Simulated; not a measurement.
In r²SCAN in a plane-wave PAW code, TiFe in the CsCl type structure (Pm-3m) relaxes to a = 2.938 Å. Against the elements it lies at -0.23 eV/atom, with no fitted shifts.

Electronic character: metallic (no gap).

Measured, for comparison: ΔH_f (eV/atom) -0.23 [room temperature; 298 K; as given in Amanda Wang, Ryan Kingsbury, Matthew McDermott et al., Scientific Reports (2021), doi:10.1038/s41598-021-94550-5] against -0.23. The calculation is for a static lattice.

The workflow started from a Materials Project entry (that database holds measured and hypothetical structures alike); the Crystallography Open Database files this formula in space group No. 221, but the cells were not matched. Whether it is the stable phase at ambient conditions was not checked. Symmetry was held in the r²SCAN relaxation; its stability against distortions is not shown here. The run is not spin-polarised. The references are the lowest solids computed at this level, not always the standard phases.

Potentials: the later of the program's two PAW sets.
